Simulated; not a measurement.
# PH₄ (doublet): the correlation ladder at scale of all distances = 1.965, 6-31G

How much of the correlation energy of PH₄ (doublet) does each wave-function method recover here?

Program: an electronic-structure code, Gaussian basis. Level of theory: 6-31G, core rule «outside noble gas», up to 5 orbitals frozen. These are calculated values, not measurements.

To be run: UHF; CCSD(T) on ROHF; CCSD(T) on UHF; BCCD(T) on ROHF; CISD; CCSDT(Q) on ROHF; CCSDT(Q) on UHF; CISDTQ; CCSDTQ on ROHF; CCSDTQ on UHF; CASSCF and MRCISD+Q, 3 electrons in 3 orbitals; CASSCF and NEVPT2, 3 electrons in 3 orbitals; CASSCF and MRCISD+Q, 9 electrons in 8 orbitals; CASSCF and NEVPT2, 9 electrons in 8 orbitals; Full CI.

20 further runs of the same task are left out: 3 for a known fault of the program, 13 that didn't finish, 4 set aside as unsound or not needed.

**1. The geometry**

The geometry derives from a PBE0/def2-TZVP stationary point (not a proven minimum). All distances are scaled together.

5 atoms, charge 0, spin multiplicity 2.

Atoms are counted from 1 here; the program's logs count them from 0.

No contacts short enough for the rule that draws bonds.

In the tables R marks a restricted open-shell determinant and U an unrestricted one; 'pair' is the active space of 3 electrons in 3 orbitals; 'valence' is the active space of 9 electrons in 8 orbitals; energies count from the table's Hartree-Fock row.

**2. UHF**

Input file in.yaml:

```yaml
crystal:
  periodic: [false, false, false]
  atoms:
    - {symbol: P, position_ang: [0.089657, 0.000000, 0.000000]}
    - {symbol: H, position_ang: [0.317499, 0.000000, -2.976323]}
    - {symbol: H, position_ang: [-1.695068, 2.118738, 0.000000]}
    - {symbol: H, position_ang: [-1.695068, -2.118738, 0.000000]}
    - {symbol: H, position_ang: [0.317499, 0.000000, 2.976323]}
basis:
  gaussian: {orbitals: 6-31G}
magnetization: {spin_polarized: true, initial_magnetization: 1}
hamiltonian: {xc: hf}
output: {orbitals: {seedname: orbitals}}
```

Run with:

```console
> dft run in.yaml --threads 1 --pin off --events-out ev --progress --plain --max-ram 2393MiB
```

The program printed:

```text
Functional definition: HF
  name "HF"
  cite "Fock, Z. Phys. 61, 126 (1930) doi:10.1007/BF01340294"
  parent pbe
  exchange = exact_x
  correlation = 0
270 factors; integrals over basis functions are off by at most 2.0e-4 eV
mean field evaluation 1: about -9315.6733 eV, gradient 8.3e0 eV
mean field evaluation 2: about -9315.6706 eV, gradient 8.3e0 eV
mean field evaluation 4: about -9318.3113 eV, gradient 5.7e0 eV
mean field evaluation 8: about -9320.1539 eV, gradient 5.0e-1 eV
mean field evaluation 16: about -9323.8674 eV, gradient 6.4e-2 eV
mean field evaluation 32: about -9325.0021 eV, gradient 1.9e-6 eV
mean field evaluation 64: about -9321.7751 eV, gradient 2.2e0 eV
mean field evaluation 96: about -9316.1010 eV, gradient 3.6e0 eV
mean field evaluation 128: about -9321.8064 eV, gradient 2.0e0 eV
mean field evaluation 160: about -9320.1443 eV, gradient 1.1e-2 eV
mean field evaluation 192: about -9317.8610 eV, gradient 9.6e0 eV
mean field -9325.00206610 eV, -342.6875052156 hartree, gradient 2.0e-6 eV, S^2 3.517496; 9 other end points of the search recorded, 0 dependent functions left out
reference -9325.00206610 eV, -342.6875052156 hartree; 10, 9 occupied and 11, 12 virtual orbitals, 270 factors
Total energy: -9325.00206610 eV, -342.6875052156 hartree
```

Run time: 0.39 s. Hardware: 1 thread of Arm Neoverse V1, shared host.

From the report: ⟨S²⟩ of the determinant 3.517 (pure doublet: 0.75). The determinant is far from a pure spin state, so its energy mixes those of several spin states (harmless only where they are near-degenerate, as at dissociation).

**3. CCSD(T) on ROHF**

in.yaml, as its differences from that of step 2:

```diff
@@ -10,4 +10,3 @@
   gaussian: {orbitals: 6-31G}
-magnetization: {spin_polarized: true, initial_magnetization: 1}
-hamiltonian: {xc: hf}
-output: {orbitals: {seedname: orbitals}}
+magnetization: {spin_polarized: false, initial_magnetization: 1}
+correlation: {method: ccsd_t, electrons: outside_noble_gas}
```

Same command.

The program printed, cut to the lines that bear on the results:

```text
Functional definition: HF
  name "HF"
  cite "Fock, Z. Phys. 61, 126 (1930) doi:10.1007/BF01340294"
  parent pbe
[...]
270 factors; integrals over basis functions are off by at most 2.0e-4 eV
[...]
mean field -9317.43675112 eV, -342.4094850182 hartree, gradient 1.3e-6 eV, S^2 0.750000; 4 other end points of the search recorded, 0 dependent functions left out
[...]
determinant -9317.43675112 eV, -342.4094850182 hartree, with singles and doubles -9324.59846499 eV, -342.6726731484 hartree
determinant -9316.28666687 eV, -342.3672202016 hartree, with singles and doubles -9324.88520286 eV, -342.6832105710 hartree
determinant -9314.00203427 eV, -342.2832615021 hartree, with singles and doubles -9321.76448677 eV, -342.5685263698 hartree
determinant -9317.43675112 eV, -342.4094850182 hartree, with singles and doubles -9327.12736646 eV, -342.7656085634 hartree
determinant -9316.28666687 eV, -342.3672202016 hartree, with no singles and doubles
[...]
unrestricted determinant -9325.00206610 eV, -342.6875052156 hartree, S^2 3.5175
5 core orbitals not correlated: weight in the atoms' cores, before any rotation towards them, 1.000 or more for the frozen orbitals, at most 0.000 for the correlated occupied ones
reference -9317.43675112 eV, -342.4094850182 hartree; 5, 4 occupied and 11, 12 virtual orbitals, 270 factors
second order -4.94755963 eV of doubles, -0.00317135 eV of singles
cycle   1  -4.79967524 eV  change    -1.4e0 eV  update   2.0e-1
[...]
cycle 121  -9.69053367 eV  change    5.9e-6 eV  update   1.0e-6
perturbative correction -0.73305461 eV, -0.0269392600 hartree
WARN: the results are in doubt because among natural orbitals full CI differs from the method by +1.571 eV
Total energy: -9327.86033939 eV, -342.7925448219 hartree
In doubt: among natural orbitals full CI differs from the method by +1.571 eV
```

Run time: 3.2 s. Hardware: 1 thread of Arm Neoverse V1, shared host.

From the report: correlation -10.4236 eV; T1 0.053; largest double amplitude 0.72. Mind the lines of doubt at the end of the log.

**4. CCSD(T) on UHF**

in.yaml, as its differences from that of step 3:

```diff
@@ -10,3 +10,3 @@
   gaussian: {orbitals: 6-31G}
-magnetization: {spin_polarized: false, initial_magnetization: 1}
+magnetization: {spin_polarized: true, initial_magnetization: 1}
 correlation: {method: ccsd_t, electrons: outside_noble_gas}
```

The command is unchanged.

The program printed, cut to the lines that bear on the results:

```text
Functional definition: HF
  name "HF"
  cite "Fock, Z. Phys. 61, 126 (1930) doi:10.1007/BF01340294"
  parent pbe
[...]
270 factors; integrals over basis functions are off by at most 2.0e-4 eV
[...]
mean field -9325.00206610 eV, -342.6875052156 hartree, gradient 2.0e-6 eV, S^2 3.517496; 10 other end points of the search recorded, 0 dependent functions left out
determinant -9325.00206610 eV, -342.6875052156 hartree, with singles and doubles -9325.64738788 eV, -342.7112203536 hartree
determinant -9324.85340637 eV, -342.6820420715 hartree, with singles and doubles -9325.47300594 eV, -342.7048119358 hartree
determinant -9323.86750617 eV, -342.6458109073 hartree, with singles and doubles -9325.13522857 eV, -342.6923988461 hartree
determinant -9323.86114271 eV, -342.6455770545 hartree, with singles and doubles -9325.12961482 eV, -342.6921925448 hartree
[...]
determinant -9323.65829607 eV, -342.6381225782 hartree, with no singles and doubles
determinant -9322.47690983 eV, -342.5947074345 hartree, with singles and doubles -9325.16046329 eV, -342.6933262051 hartree
determinant -9321.86240425 eV, -342.5721247707 hartree, with singles and doubles -9324.83500523 eV, -342.6813658420 hartree
determinant -9320.14435680 eV, -342.5089876918 hartree, with singles and doubles -9325.90844414 eV, -342.7208139945 hartree
5 core orbitals not correlated: weight in the atoms' cores, before any rotation towards them, 1.000 or more for the frozen orbitals, at most 0.000 for the correlated occupied ones
reference -9325.00206610 eV, -342.6875052156 hartree; 5, 4 occupied and 11, 12 virtual orbitals, 270 factors
second order -0.38642142 eV of doubles, -0.00000000 eV of singles
cycle   1  -0.76345171 eV  change   -5.0e-7 eV  update   3.8e-6
[...]
cycle   9  -0.76347480 eV  change   -3.3e-6 eV  update   7.1e-7
perturbative correction -0.03386037 eV, -0.0012443457 hartree
Total energy: -9325.79940127 eV, -342.7168067428 hartree
```

Run time: 3.5 s. Hardware: 1 thread of Arm Neoverse V1, shared host.

From the report: ⟨S²⟩ of the determinant 3.517 (pure doublet: 0.75); correlation -0.7973 eV; T1 0.050; largest double amplitude 0.20. The determinant is far from a pure spin state, so its energy mixes those of several spin states (harmless only where they are near-degenerate, as at dissociation).

**5. BCCD(T) on ROHF**

in.yaml, as its differences from that of step 4:

```diff
@@ -10,3 +10,3 @@
   gaussian: {orbitals: 6-31G}
-magnetization: {spin_polarized: true, initial_magnetization: 1}
-correlation: {method: ccsd_t, electrons: outside_noble_gas}
+magnetization: {spin_polarized: false, initial_magnetization: 1}
+correlation: {method: bccd_t, electrons: outside_noble_gas}
```

Same command.

The program printed, cut to the lines that bear on the results:

```text
Functional definition: HF
  name "HF"
  cite "Fock, Z. Phys. 61, 126 (1930) doi:10.1007/BF01340294"
  parent pbe
[...]
270 factors; integrals over basis functions are off by at most 2.0e-4 eV
[...]
mean field -9317.43675112 eV, -342.4094850182 hartree, gradient 1.3e-6 eV, S^2 0.750000; 4 other end points of the search recorded, 0 dependent functions left out
[...]
determinant -9317.43675112 eV, -342.4094850182 hartree, with singles and doubles -9324.59846499 eV, -342.6726731484 hartree
determinant -9316.28666687 eV, -342.3672202016 hartree, with singles and doubles -9324.88520286 eV, -342.6832105710 hartree
determinant -9314.00203427 eV, -342.2832615021 hartree, with singles and doubles -9321.76448677 eV, -342.5685263698 hartree
determinant -9317.43675112 eV, -342.4094850182 hartree, with singles and doubles -9327.12736646 eV, -342.7656085634 hartree
determinant -9316.28666687 eV, -342.3672202016 hartree, with no singles and doubles
[...]
unrestricted determinant -9325.00206610 eV, -342.6875052156 hartree, S^2 3.5175
5 core orbitals not correlated: weight in the atoms' cores, before any rotation towards them, 1.000 or more for the frozen orbitals, at most 0.000 for the correlated occupied ones
reference -9317.43675112 eV, -342.4094850182 hartree; 5, 4 occupied and 11, 12 virtual orbitals, 270 factors
second order -4.94755963 eV of doubles, -0.00317135 eV of singles
cycle   1  -4.85882875 eV  change    -1.5e0 eV  update   2.0e-1
[...]
cycle  79  -10.09163341 eV  change    3.9e-6 eV  update   5.7e-6
perturbative correction -0.66544921 eV, -0.0244548074 hartree
WARN: the results are in doubt because among natural orbitals full CI differs from the method by +1.619 eV
Total energy: -9328.19383374 eV, -342.8048005132 hartree
In doubt: among natural orbitals full CI differs from the method by +1.619 eV
```

Run time: 3.6 s. Hardware: 1 thread of Arm Neoverse V1, shared host.

From the report: correlation -10.7571 eV; largest double amplitude 0.74. The program marks this result as in doubt; its last lines say why.

**6. CISD**

in.yaml, as its differences from that of step 5:

```diff
@@ -11,2 +11,2 @@
 magnetization: {spin_polarized: false, initial_magnetization: 1}
-correlation: {method: bccd_t, electrons: outside_noble_gas}
+correlation: {active_space: {ras: {orbitals: [4, 1, 11], electrons: 9, max_holes: 2, max_particles: 2}, fixed_orbitals: true}}
```

Launched as before.

The program printed:

```text
Functional definition: HF
  name "HF"
  cite "Fock, Z. Phys. 61, 126 (1930) doi:10.1007/BF01340294"
  parent pbe
  exchange = exact_x
  correlation = 0
270 factors; integrals over basis functions are off by at most 2.0e-4 eV
mean field evaluation 1: about -9315.7289 eV, gradient 9.5e0 eV
mean field evaluation 2: about -9315.7261 eV, gradient 9.5e0 eV
mean field evaluation 4: about -9316.2822 eV, gradient 6.7e-1 eV
mean field evaluation 8: about -9316.2867 eV, gradient 7.8e-4 eV
mean field evaluation 16: about -9316.2867 eV, gradient 1.0e-4 eV
mean field evaluation 32: about -9316.2862 eV, gradient 4.8e-1 eV
mean field -9317.43675112 eV, -342.4094850182 hartree, gradient 1.3e-6 eV, S^2 0.750000; 2 other end points of the search recorded, 0 dependent functions left out
reference -9317.43675112 eV, -342.4094850182 hartree; 10, 9 occupied and 11, 12 virtual orbitals, 270 factors
state -9323.34178827 eV, -342.6264911308 hartree
Total energy: -9323.34178827 eV, -342.6264911308 hartree
```

Wall time 0.45 s (1 thread of Arm Neoverse V1, shared host).

From the report: 2,773 determinants.

**7. CCSDT(Q) on ROHF**

in.yaml, as its differences from that of step 6:

```diff
@@ -11,2 +11,2 @@
 magnetization: {spin_polarized: false, initial_magnetization: 1}
-correlation: {active_space: {ras: {orbitals: [4, 1, 11], electrons: 9, max_holes: 2, max_particles: 2}, fixed_orbitals: true}}
+correlation: {method: ccsdt_q, electrons: outside_noble_gas}
```

The command is unchanged.

The program printed, cut to the lines that bear on the results:

```text
Functional definition: HF
  name "HF"
  cite "Fock, Z. Phys. 61, 126 (1930) doi:10.1007/BF01340294"
  parent pbe
[...]
430 factors; integrals over basis functions are off by at most 1.0e-7 eV
[...]
mean field -9317.43689575 eV, -342.4094903332 hartree, gradient 1.3e-6 eV, S^2 0.750000; 4 other end points of the search recorded, 0 dependent functions left out
[...]
determinant -9317.43689575 eV, -342.4094903332 hartree, with singles and doubles -9324.59861261 eV, -342.6726785734 hartree
determinant -9316.28683015 eV, -342.3672262021 hartree, with singles and doubles -9324.88527860 eV, -342.6832133545 hartree
determinant -9314.00230618 eV, -342.2832714944 hartree, with singles and doubles -9321.76469217 eV, -342.5685339183 hartree
determinant -9317.43689575 eV, -342.4094903332 hartree, with singles and doubles -9327.12696498 eV, -342.7655938094 hartree
determinant -9316.28683015 eV, -342.3672262021 hartree, with no singles and doubles
unrestricted determinant -9325.00211227 eV, -342.6875069126 hartree, S^2 3.5175
5 core orbitals not correlated: weight in the atoms' cores, before any rotation towards them, 1.000 or more for the frozen orbitals, at most 0.000 for the correlated occupied ones
reference -9317.43689575 eV, -342.4094903332 hartree; 5, 4 occupied and 11, 12 virtual orbitals, 430 factors
second order -4.94765326 eV of doubles, -0.00317123 eV of singles
cycle   1  -4.79979793 eV  change    -1.4e0 eV  update   2.0e-1
[...]
cycle 233  -10.15081403 eV  change    6.2e-9 eV  update   1.9e-7
perturbative correction 2.55915962 eV, 0.0940473813 hartree
WARN: the results are in doubt because among natural orbitals full CI differs from the method by -0.493 eV
Total energy: -9325.02855016 eV, -342.6884784868 hartree
In doubt: among natural orbitals full CI differs from the method by -0.493 eV
```

It took 15 s on 1 thread of Arm Neoverse V1, shared host.

From the report: correlation -7.5917 eV; T1 0.056; largest double amplitude 0.76. Mind the lines of doubt at the end of the log.

**8. CCSDT(Q) on UHF**

in.yaml, as its differences from that of step 7:

```diff
@@ -10,3 +10,3 @@
   gaussian: {orbitals: 6-31G}
-magnetization: {spin_polarized: false, initial_magnetization: 1}
+magnetization: {spin_polarized: true, initial_magnetization: 1}
 correlation: {method: ccsdt_q, electrons: outside_noble_gas}
```

Launched as before.

The program printed, cut to the lines that bear on the results:

```text
Functional definition: HF
  name "HF"
  cite "Fock, Z. Phys. 61, 126 (1930) doi:10.1007/BF01340294"
  parent pbe
[...]
430 factors; integrals over basis functions are off by at most 1.0e-7 eV
[...]
mean field -9325.00211227 eV, -342.6875069126 hartree, gradient 2.0e-6 eV, S^2 3.517495; 10 other end points of the search recorded, 0 dependent functions left out
determinant -9325.00211227 eV, -342.6875069126 hartree, with singles and doubles -9325.64735454 eV, -342.7112191286 hartree
determinant -9324.85357418 eV, -342.6820482382 hartree, with singles and doubles -9325.47309395 eV, -342.7048151700 hartree
determinant -9323.86782865 eV, -342.6458227582 hartree, with singles and doubles -9325.13548361 eV, -342.6924082188 hartree
determinant -9323.86144228 eV, -342.6455880634 hartree, with singles and doubles -9325.12985495 eV, -342.6922013694 hartree
[...]
determinant -9323.65857726 eV, -342.6381329115 hartree, with no singles and doubles
determinant -9322.47703712 eV, -342.5947121121 hartree, with singles and doubles -9325.16053112 eV, -342.6933286976 hartree
determinant -9321.86254902 eV, -342.5721300912 hartree, with singles and doubles -9324.83509977 eV, -342.6813693163 hartree
determinant -9320.14450330 eV, -342.5089930755 hartree, with singles and doubles -9325.90825158 eV, -342.7208069178 hartree
5 core orbitals not correlated: weight in the atoms' cores, before any rotation towards them, 1.000 or more for the frozen orbitals, at most 0.000 for the correlated occupied ones
reference -9325.00211227 eV, -342.6875069126 hartree; 5, 4 occupied and 11, 12 virtual orbitals, 430 factors
second order -0.38642590 eV of doubles, -0.00000000 eV of singles
cycle   1  -0.49105844 eV  change   -1.0e-1 eV  update   3.5e-2
[...]
cycle  62  -0.83995172 eV  change   -2.6e-7 eV  update   3.0e-7
perturbative correction -0.00485539 eV, -0.0001784325 hartree
Total energy: -9325.84691939 eV, -342.7185530016 hartree
```

Wall time 8 s (1 thread of Arm Neoverse V1, shared host).

From the report: ⟨S²⟩ of the determinant 3.517 (pure doublet: 0.75); correlation -0.8448 eV; T1 0.062; largest double amplitude 0.25. The determinant is far from a pure spin state, so its energy mixes those of several spin states (harmless only where they are near-degenerate, as at dissociation).

**9. CISDTQ**

in.yaml, as its differences from that of step 8:

```diff
@@ -10,3 +10,3 @@
   gaussian: {orbitals: 6-31G}
-magnetization: {spin_polarized: true, initial_magnetization: 1}
-correlation: {method: ccsdt_q, electrons: outside_noble_gas}
+magnetization: {spin_polarized: false, initial_magnetization: 1}
+correlation: {active_space: {ras: {orbitals: [4, 1, 11], electrons: 9, max_holes: 4, max_particles: 4}, fixed_orbitals: true}}
```

Same command.

The program printed:

```text
Functional definition: HF
  name "HF"
  cite "Fock, Z. Phys. 61, 126 (1930) doi:10.1007/BF01340294"
  parent pbe
  exchange = exact_x
  correlation = 0
270 factors; integrals over basis functions are off by at most 2.0e-4 eV
mean field evaluation 1: about -9315.7289 eV, gradient 9.5e0 eV
mean field evaluation 2: about -9315.7261 eV, gradient 9.5e0 eV
mean field evaluation 4: about -9316.2822 eV, gradient 6.7e-1 eV
mean field evaluation 8: about -9316.2867 eV, gradient 7.8e-4 eV
mean field evaluation 16: about -9316.2867 eV, gradient 1.0e-4 eV
mean field evaluation 32: about -9316.2862 eV, gradient 4.8e-1 eV
mean field -9317.43675112 eV, -342.4094850182 hartree, gradient 1.3e-6 eV, S^2 0.750000; 2 other end points of the search recorded, 0 dependent functions left out
reference -9317.43675112 eV, -342.4094850182 hartree; 10, 9 occupied and 11, 12 virtual orbitals, 270 factors
state -9325.48650444 eV, -342.7053079964 hartree
Total energy: -9325.48650444 eV, -342.7053079964 hartree
```

Wall time 7.5 s (1 thread of Arm Neoverse V1, shared host).

From the report: 261,623 determinants.

**10. CCSDTQ on ROHF**

in.yaml, as its differences from that of step 9:

```diff
@@ -11,2 +11,2 @@
 magnetization: {spin_polarized: false, initial_magnetization: 1}
-correlation: {active_space: {ras: {orbitals: [4, 1, 11], electrons: 9, max_holes: 4, max_particles: 4}, fixed_orbitals: true}}
+correlation: {method: ccsdtq, electrons: outside_noble_gas}
```

Launched as before.

The program printed:

```text
Functional definition: HF
  name "HF"
  cite "Fock, Z. Phys. 61, 126 (1930) doi:10.1007/BF01340294"
  parent pbe
  exchange = exact_x
  correlation = 0
430 factors; integrals over basis functions are off by at most 1.0e-7 eV
mean field evaluation 1: about -9315.7290 eV, gradient 9.5e0 eV
mean field evaluation 2: about -9315.7263 eV, gradient 9.5e0 eV
mean field evaluation 4: about -9316.2823 eV, gradient 6.7e-1 eV
mean field evaluation 8: about -9316.2868 eV, gradient 7.9e-4 eV
mean field evaluation 16: about -9316.2868 eV, gradient 1.6e-3 eV
mean field evaluation 32: about -9316.2864 eV, gradient 1.3e-1 eV
mean field evaluation 64: about -9311.7169 eV, gradient 1.7e0 eV
mean field evaluation 96: about -9313.8168 eV, gradient 1.9e-1 eV
mean field evaluation 128: about -9316.2897 eV, gradient 4.7e-2 eV
mean field evaluation 160: about -9313.8193 eV, gradient 3.6e-1 eV
mean field -9317.43689575 eV, -342.4094903332 hartree, gradient 1.3e-6 eV, S^2 0.750000; 4 other end points of the search recorded, 0 dependent functions left out
[... 4 lines left out ...]
determinant -9317.43689575 eV, -342.4094903332 hartree, with singles and doubles -9324.59861261 eV, -342.6726785734 hartree
determinant -9316.28683015 eV, -342.3672262021 hartree, with singles and doubles -9324.88527860 eV, -342.6832133545 hartree
determinant -9314.00230618 eV, -342.2832714944 hartree, with singles and doubles -9321.76469217 eV, -342.5685339183 hartree
determinant -9317.43689575 eV, -342.4094903332 hartree, with singles and doubles -9327.12696498 eV, -342.7655938094 hartree
determinant -9316.28683015 eV, -342.3672262021 hartree, with no singles and doubles
unrestricted determinant -9325.00211227 eV, -342.6875069126 hartree, S^2 3.5175
5 core orbitals not correlated: weight in the atoms' cores, before any rotation towards them, 1.000 or more for the frozen orbitals, at most 0.000 for the correlated occupied ones
[... 1 line left out ...]
second order -4.94765326 eV of doubles, -0.00317123 eV of singles
[... 299 lines left out ...]
the amplitudes didn't converge, or were refused; trying again from the screening CCSD amplitudes
[... 299 lines left out ...]
Error: not converged in 300 cycles: update norm 2.645e-3, energy change 4.777e-3 eV, smallest ratio of the change in the update to the step in singles and doubles: 1.5e-3
```

Run time: 7.2 min. Hardware: 1 thread of Arm Neoverse V1, shared host; peak memory 0.38 GiB.

The run did not converge; it gives no energy for the table.

[end of part 1 of 2]
